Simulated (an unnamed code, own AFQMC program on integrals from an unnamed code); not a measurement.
# BO+ (singlet): quantum Monte Carlo beside coupled cluster, aug-cc-pVDZ, part 2 of 3

unnamed code, Gaussian basis, and an in-house AFQMC program on its integrals; all values are calculated; aug-cc-pVDZ, frozen cores. The steps go on from the part before.

**12. CCSD(T) on RHF**

Contents of in.yaml:

```yaml
crystal:
  periodic: [false, false, false]
  atoms:
    - {symbol: B, position_ang: [0.000000, 0.000000, 0.000000]}
    - {symbol: O, position_ang: [0.000000, 0.000000, 1.200581]}
basis:
  gaussian: {orbitals: "def2-QZVPPD.json"}
total_charge: 1
magnetization: {spin_polarized: false}
correlation: {method: ccsd_t, electrons: outside_noble_gas}
```

Started as:

```console
> dft run in.yaml --threads 1 --pin off --events-out ev --progress --plain --max-ram 24576MiB --backend cuda --devices 0, --max-vram 18GiB
```

The program printed, shortened:

```text
Functional definition: HF
  name "HF"
  cite "Fock, Z. Phys. 61, 126 (1930) doi:10.1007/BF01340294"
  parent pbe
[...]
778 factors; integrals over basis functions are off by at most 1.2e-3 eV
[...]
mean field -2695.94507970 eV, -99.0741543017 hartree, gradient 2.3e-6 eV, S^2 0.000000; 3 other end points of the search recorded, 0 dependent functions left out; unrestricted orbitals would lower it
[...]
reference -2695.94507970 eV, -99.0741543017 hartree; 4, 4 occupied and 123, 123 virtual orbitals, 778 factors
second order -9.22599056 eV of doubles, -0.00000000 eV of singles
cycle   1  -8.34700173 eV  change    8.8e-1 eV  update   1.4e-1
[...]
cycle  12  -8.90738755 eV  change   -3.1e-6 eV  update   3.1e-6
perturbative correction -0.56144600 eV, -0.0206327601 hartree
Total energy: -2705.41391325 eV, -99.4221275165 hartree
```

It took 4.2 s on 1 × NVIDIA H100 80GB HBM3 with 1 thread of AMD EPYC 7R13 (Zen 3), shared host; peak host memory 1.6 GiB.

From the report: correlation -9.4688 eV; T1 0.049; largest double amplitude 0.06.

**13. PBE (unrestricted)**

Contents of in.yaml:

```yaml
crystal:
  periodic: [false, false, false]
  atoms:
    - {symbol: B, position_ang: [0.000000, 0.000000, 0.000000]}
    - {symbol: O, position_ang: [0.000000, 0.000000, 1.200581]}
basis:
  gaussian: {orbitals: def2-TZVPD}
total_charge: 1
magnetization: {spin_polarized: true, initial_magnetization: 0}
hamiltonian: {xc: {name: PBE}}
output: {orbitals: {seedname: orbitals}}
```

Started as:

```console
> dft run in.yaml --threads 1 --pin off --events-out ev --progress --plain --max-ram 8192MiB --backend cpu
```

The program printed, shortened:

```text
Functional definition: PBE
  name "PBE"
  cite "Perdew, Burke & Ernzerhof, Phys. Rev. Lett. 77, 3865 (1996) doi:10.1103/PhysRevLett.77.3865"
  parent pbe
[...]
349 factors; their error is unknown
[...]
mean field -2706.80809786 eV, -99.4733628559 hartree, gradient 4.1e-6 eV, S^2 0.000517; 7 other end points of the search recorded, 0 dependent functions left out
reference -2706.80813053 eV, -99.4733640564 hartree; 6, 6 occupied and 71, 71 virtual orbitals, 349 factors
Total energy: -2706.80813053 eV, -99.4733640564 hartree
```

Run time: 6.5 s. Hardware: 1 thread of AMD EPYC 7R13 (Zen 3), shared host; peak memory 1.6 GiB.

From the report: ⟨S²⟩ of the determinant 0.001 (pure singlet: 0.00).

**14. r2SCAN (unrestricted)**

Edit in.yaml of step 13 so:

```diff
@@ -9,3 +9,2 @@
 magnetization: {spin_polarized: true, initial_magnetization: 0}
-hamiltonian: {xc: {name: PBE}}
-output: {orbitals: {seedname: orbitals}}
+hamiltonian: {xc: {name: r2SCAN}}
```

Same command.

The program printed, shortened:

```text
Functional definition: r2SCAN
  name "r2SCAN"
  cite "Furness, Kaplan, Ning, Perdew & Sun, J. Phys. Chem. Lett. 11, 8208 (2020) doi:10.1021/acs.jpclett.0c02405"
  cite "Furness, Kaplan, Ning, Perdew & Sun, J. Phys. Chem. Lett. 11, 9248 (2020) doi:10.1021/acs.jpclett.0c03077"
  parent r2scan
[...]
349 factors; their error is unknown
[...]
mean field -2708.30215055 eV, -99.5282682797 hartree, gradient 6.7e-6 eV, S^2 0.136750; 5 other end points of the search recorded, 0 dependent functions left out
reference -2708.30216240 eV, -99.5282687152 hartree; 6, 6 occupied and 71, 71 virtual orbitals, 349 factors
Total energy: -2708.30216240 eV, -99.5282687152 hartree
```

Wall time 5.5 s (1 thread of AMD EPYC 7R13 (Zen 3), shared host); peak memory 1.6 GiB.

From the report: ⟨S²⟩ of the determinant 0.137 (pure singlet: 0.00).

**15. PBE0 (unrestricted)**

Edit in.yaml of step 14 so:

```diff
@@ -9,2 +9,3 @@
 magnetization: {spin_polarized: true, initial_magnetization: 0}
-hamiltonian: {xc: {name: r2SCAN}}
+hamiltonian: {xc: {name: PBE0}}
+output: {orbitals: {seedname: orbitals}}
```

Launched as before.

The program printed, shortened:

```text
Functional definition: PBE0
  name "PBE0"
  cite "Adamo & Barone, J. Chem. Phys. 110, 6158 (1999) doi:10.1063/1.478522"
  cite "Perdew, Burke & Ernzerhof, Phys. Rev. Lett. 77, 3865 (1996) doi:10.1103/PhysRevLett.77.3865"
  parent pbe
[...]
349 factors; their error is unknown
[...]
mean field -2706.48099664 eV, -99.4613421078 hartree, gradient 3.1e-6 eV, S^2 0.000000; 2 other end points of the search recorded, 0 dependent functions left out
reference -2706.48102085 eV, -99.4613429977 hartree; 6, 6 occupied and 71, 71 virtual orbitals, 349 factors
Total energy: -2706.48102085 eV, -99.4613429977 hartree
```

It took 2 s on 1 thread of AMD EPYC 7R13 (Zen 3), shared host; peak memory 1.6 GiB.

From the report: ⟨S²⟩ of the determinant 0.000 (pure singlet: 0.00).

**16. B3LYP (unrestricted)**

Edit in.yaml of step 15 so:

```diff
@@ -9,3 +9,2 @@
 magnetization: {spin_polarized: true, initial_magnetization: 0}
-hamiltonian: {xc: {name: PBE0}}
-output: {orbitals: {seedname: orbitals}}
+hamiltonian: {xc: {name: B3LYP}}
```

Same command.

The program printed, shortened:

```text
Functional definition: B3LYP
  name "B3LYP"
  cite "Stephens, Devlin, Chabalowski & Frisch, J. Phys. Chem. 98, 11623 (1994) doi:10.1021/j100096a001"
  cite "Becke, Phys. Rev. A 38, 3098 (1988) doi:10.1103/PhysRevA.38.3098"
  cite "Lee, Yang & Parr, Phys. Rev. B 37, 785 (1988) doi:10.1103/PhysRevB.37.785"
  cite "Vosko, Wilk & Nusair, Can. J. Phys. 58, 1200 (1980) doi:10.1139/p80-159"
[...]
349 factors; their error is unknown
[...]
mean field -2709.81614891 eV, -99.5839066933 hartree, gradient 5.8e-6 eV, S^2 0.005556; 5 other end points of the search recorded, 0 dependent functions left out
reference -2709.81631361 eV, -99.5839127457 hartree; 6, 6 occupied and 71, 71 virtual orbitals, 349 factors
Total energy: -2709.81631361 eV, -99.5839127457 hartree
```

Run time: 3.5 s. Hardware: 1 thread of AMD EPYC 7R13 (Zen 3), shared host; peak memory 1.6 GiB.

From the report: ⟨S²⟩ of the determinant 0.006 (pure singlet: 0.00).

**17. wB97M-V (unrestricted)**

Edit in.yaml of step 16 so:

```diff
@@ -9,2 +9,3 @@
 magnetization: {spin_polarized: true, initial_magnetization: 0}
-hamiltonian: {xc: {name: B3LYP}}
+hamiltonian: {xc: {name: wB97M-V}}
+output: {orbitals: {seedname: orbitals}}
```

Launched as before.

The program printed, shortened:

```text
Functional definition: wB97M-V
  name "wB97M-V"
  cite "Mardirossian & Head-Gordon, J. Chem. Phys. 144, 214110 (2016) doi:10.1063/1.4952647"
  cite "Becke, J. Chem. Phys. 107, 8554 (1997) doi:10.1063/1.475007"
  cite "Vydrov & Van Voorhis, J. Chem. Phys. 133, 244103 (2010) doi:10.1063/1.3521275"
  # Of w^i u^j: cxij and so on, Table III.
[...]
  gx(w, u) = 1 - cx + cx01*u + cx10*w
[...]
      + integral(e_c_pw_mod_opposite_spin*gos(b97_w_opposite, b97_u_opposite)) + vv10(b, c)
349 factors; their error is unknown
113 factors; integrals over basis functions are off by at most 4.5e-5 eV
[...]
mean field -2709.14573377 eV, -99.5592693910 hartree, gradient 3.5e-5 eV, S^2 0.000000; 1 other end points of the search recorded, 0 dependent functions left out
reference -2709.14577622 eV, -99.5592709511 hartree; 6, 6 occupied and 71, 71 virtual orbitals, 349 factors
Total energy: -2709.14577622 eV, -99.5592709511 hartree
```

Wall time 5.5 s (1 thread of AMD EPYC 7R13 (Zen 3), shared host); peak memory 1.6 GiB.

From the report: ⟨S²⟩ of the determinant 0.000 (pure singlet: 0.00).

**18. B2PLYP (unrestricted)**

Edit in.yaml of step 17 so:

```diff
@@ -9,3 +9,3 @@
 magnetization: {spin_polarized: true, initial_magnetization: 0}
-hamiltonian: {xc: {name: wB97M-V}}
-output: {orbitals: {seedname: orbitals}}
+hamiltonian: {xc: {name: B2PLYP}}
+correlation: {electrons: outside_noble_gas}
```

Same command.

The program printed, shortened:

```text
Functional definition: B2PLYP
  name "B2PLYP"
  cite "Grimme, J. Chem. Phys. 124, 034108 (2006) doi:10.1063/1.2148954"
  cite "Becke, Phys. Rev. A 38, 3098 (1988) doi:10.1103/PhysRevA.38.3098"
  cite "Lee, Yang & Parr, Phys. Rev. B 37, 785 (1988) doi:10.1103/PhysRevB.37.785"
[...]
478 factors; integrals over basis functions are off by at most 1.3e-3 eV
[...]
mean field -2705.25090313 eV, -99.4161370051 hartree, gradient 9.6e-7 eV, S^2 1.009648; 9 other end points of the search recorded, 0 dependent functions left out
2 core orbitals not correlated: weight in the atoms' cores, before any rotation towards them, 1.000 or more for the frozen orbitals, at most 0.000 for the correlated occupied ones
reference -2705.25100455 eV, -99.4161407321 hartree; 4, 4 occupied and 71, 71 virtual orbitals, 478 factors
second order -6.96335861 eV of doubles, -0.00000000 eV of singles
Total energy: -2707.13111137 eV, -99.4852333835 hartree
```

It took 7.5 s on 1 thread of AMD EPYC 7R13 (Zen 3), shared host; peak memory 1.6 GiB.

From the report: ⟨S²⟩ of the determinant 1.010 (pure singlet: 0.00). The determinant is far from a pure spin state, so its energy mixes those of several spin states (harmless only where they are near-degenerate, as at dissociation).

**19. Phaseless AFQMC, CISD trial on RHF**

It reads the integrals that the CCSD(T) run on this determinant wrote.

Started as:

```console
> afqmc ham --method phaseless --trial cisd --walkers 4000 --populations 20 --least-time 60 --time-step 0.005 --steps-per-block 50 --equilibration-blocks 28 --max-blocks 4000 --target-error 0.00017 --factor-cut 1e-05 --seed 9545 --release-times 0.24,0.51,0.99,1.62,2.4 --release-step 0.03 --release-every 3 --taylor-order 6
```

The program printed:

```text
orbitals 44  electrons 4 4  factors 325 of 449
reference energy -99.03925489 Eh
CCSD correlation -0.26702491 Eh in 13 cycles, weight of the determinant in the CISD state 0.8657
energy of the start -99.306265 Eh
 block  time / (1/Eh)  mean weight  energy / Eh
     1     0.250  1.0002  -99.305601
     2     0.500  1.0001  -99.310554
     3     0.750  0.9999  -99.314983
     4     1.000  0.9999  -99.316665
     5     1.250  0.9997  -99.316296
     6     1.500  1.0000  -99.318432
     7     1.750  0.9996  -99.319870
     8     2.000  0.9997  -99.322122
     9     2.250  0.9998  -99.320110
    10     2.500  0.9996  -99.321265
    15     3.750  1.0003  -99.326782
    22     5.500  1.0002  -99.321489
    29     7.250  1.0002  -99.320170
    36     9.000  0.9999  -99.323669
    43    10.750  1.0002  -99.321694
    50    12.500  1.0003  -99.321408
    57    14.250  0.9998  -99.322130
    64    16.000  1.0003  -99.323059
    71    17.750  1.0004  -99.320238
    78    19.500  1.0002  -99.317776
    85    21.250  1.0004  -99.323567
    92    23.000  1.0001  -99.325247
    99    24.750  1.0002  -99.321700
   106    26.500  1.0002  -99.322643
   113    28.250  0.9995  -99.319859
   120    30.000  0.9998  -99.318787
   127    31.750  1.0003  -99.320145
   134    33.500  0.9995  -99.322311
   141    35.250  1.0000  -99.319475
   148    37.000  1.0000  -99.319122
   155    38.750  0.9997  -99.320885
   162    40.500  1.0004  -99.322736
   169    42.250  0.9999  -99.321787
   176    44.000  1.0001  -99.322515
   183    45.750  1.0001  -99.322912
   190    47.500  1.0007  -99.324203
   197    49.250  1.0001  -99.316742
   204    51.000  0.9997  -99.318694
   211    52.750  1.0002  -99.322483
   218    54.500  1.0000  -99.322132
   225    56.250  0.9999  -99.321722
   232    58.000  0.9998  -99.320871
   239    59.750  0.9995  -99.319480
   246    61.500  1.0002  -99.326369
   253    63.250  1.0001  -99.324686
   260    65.000  1.0001  -99.323186
   267    66.750  1.0002  -99.321732
   274    68.500  1.0002  -99.320801
   281    70.250  0.9999  -99.323069
   288    72.000  1.0002  -99.319919
   295    73.750  1.0001  -99.323457
error from the spread of 20 populations
released: time / (1/Eh)  energy / Eh  error  mean overlap
  0.24  -99.321969  0.000235  0.9991
  0.51  -99.322296  0.000176  0.9986
  0.99  -99.322950  0.000207  0.9972
  1.62  -99.323133  0.000246  0.9960
  2.40  -99.322033  0.000706  0.9973
energy -99.321521 +/- 0.000180 Eh
```

Energy -2702.6763 ± 0.0049 eV. Caveats: constraint bias not in the error.

**20. Phaseless AFQMC, CISD trial on RHF (settings varied)**

It reads the integrals that the CCSD(T) run on this determinant wrote.

Started as:

```console
> afqmc ham --method phaseless --trial cisd --walkers 10 --populations 1 --least-time 40 --time-step 0.01 --steps-per-block 5 --equilibration-blocks 200 --max-blocks 400 --target-error 0.00068 --factor-cut 1e-05 --seed 6231 --taylor-order 6
```

The program printed:

```text
orbitals 44  electrons 4 4  factors 325 of 449
reference energy -99.03925489 Eh
CCSD correlation -0.26702491 Eh in 13 cycles, weight of the determinant in the CISD state 0.8657
energy of the start -99.306265 Eh
 block  time / (1/Eh)  mean weight  energy / Eh
     1     0.050  0.9897  -99.303876
     2     0.100  0.9882  -99.304636
     3     0.150  0.9986  -99.304746
     4     0.200  1.0056  -99.304237
     5     0.250  1.0050  -99.304984
     6     0.300  1.0017  -99.306317
     7     0.350  0.9968  -99.306828
     8     0.400  1.0051  -99.308593
     9     0.450  0.9989  -99.309654
    10     0.500  0.9977  -99.306927
    16     0.800  0.9904  -99.303587
    31     1.550  0.9898  -99.320173
    46     2.300  1.0106  -99.316568
    61     3.050  0.9986  -99.330389
    76     3.800  0.9749  -99.304936
    91     4.550  0.9802  -99.300359
   106     5.300  1.0048  -99.308560
   121     6.050  1.0051  -99.314101
   136     6.800  0.9940  -99.317948
   151     7.550  1.0096  -99.319101
   166     8.300  1.0037  -99.301430
   181     9.050  1.0098  -99.288522
   196     9.800  0.9993  -99.310494
   211    10.550  0.9936  -99.292919
   226    11.300  1.0084  -99.317914
   241    12.050  1.0059  -99.300707
   256    12.800  0.9811  -99.309747
   271    13.550  1.0114  -99.306267
   286    14.300  0.9984  -99.312736
   301    15.050  1.0069  -99.313968
   316    15.800  1.0172  -99.336693
   331    16.550  0.9985  -99.329354
   346    17.300  0.9768  -99.302465
   361    18.050  0.9940  -99.302866
   376    18.800  0.9831  -99.308325
   391    19.550  1.0131  -99.313537
   406    20.300  0.9990  -99.291082
   421    21.050  0.9951  -99.288965
   436    21.800  1.0015  -99.346754
   451    22.550  1.0045  -99.286541
   466    23.300  1.0144  -99.321795
   481    24.050  1.0090  -99.294831
   496    24.800  1.0086  -99.302200
   511    25.550  1.0053  -99.302234
   526    26.300  0.9916  -99.337997
   541    27.050  0.9842  -99.309421
   556    27.800  0.9976  -99.325914
   571    28.550  0.9931  -99.300658
   586    29.300  1.0015  -99.290527
blocks merged  error / Eh  count
     1  0.001200  400
     2  0.001599  200
     4  0.002025  100
     8  0.002337  50
    16  0.002877  25
    32  0.003578  12
energy -99.314923 +/- 0.002877 Eh
```

Energy -2702.4967 ± 0.0783 eV. The run doesn't count as converged. Caveats: constraint bias not in the error; error not settled; error above the target. The error still grows with block length (0.0636 to 0.0974 eV), so the bar may be too small.

**21. Free-projection AFQMC, single-determinant trial on RHF (settings varied)**

It reads the integrals that the CCSD(T) run on this determinant wrote.

Started as:

```console
> afqmc ham --method free --trial hf --walkers 2 --time-step 0.01 --max-blocks 120 --target-error 0.00068 --factor-cut 1e-05 --seed 1096 --times 0.0,0.2,0.4,0.8,1.2 --taylor-order 8
```

The program printed:

```text
orbitals 44  electrons 4 4  factors 325 of 449
reference energy -99.03925489 Eh
CCSD correlation -0.26702491 Eh in 13 cycles, weight of the determinant in the CISD state 0.8657
repeat  energy at the last time / Eh  error
    10  -99.255800  0.037324
    20  -99.289892  0.053352
    30  -99.270481  0.039260
    40  -99.292021  0.035974
    50  -99.283791  0.029253
    60  -99.299556  0.027145
    70  -99.298434  0.024609
    80  -99.302620  0.022994
    90  -99.296096  0.020465
   100  -99.296266  0.019274
   110  -99.301020  0.018299
   120  -99.298160  0.017114
time / (1/Eh)  energy / Eh  error  mean overlap
  0.00  -99.288229  0.024452  1.0000
  0.20  -99.303833  0.017766  0.9894
  0.40  -99.278712  0.014476  1.0530
  0.80  -99.315496  0.017010  1.0175
  1.20  -99.298160  0.017114  1.0020
energy -99.298160 +/- 0.017114 Eh
```

Energy -2702.0406 ± 0.4657 eV. The run doesn't count as converged. Caveats: remainder of the start not in the error; error above the target.

(Continued in part 3 of 3.)
